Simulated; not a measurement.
Task: CsPbCl3 (cubic perovskite, space group No. 221) is relaxed with plane-wave PAW PBE. What lattice parameters of the conventional cell result?

Result: a = 5.733 Å.

Task: Is it a metal or does it have a gap at this level?

Result: A gap of 2.21 eV, direct.

Measured, for comparison: a (Å) 5.605 [high temperature; as given in Roberto L. Moreira, Anderson Dias, Journal of Physics and Chemistry of Solids (2007), arXiv:cond-mat/0703451] against 5.733. The calculation is for a static lattice.

Space group Pm-3m (cubic perovskite). This is a known high-temperature phase of the composition, computed here at zero pressure and temperature. The PBE relaxation kept the symmetry of its start; phonons on a q-mesh show weakly imaginary modes. Spin–orbit coupling is left out wherever it is not named.

Potentials: the later of the program's two PAW sets.
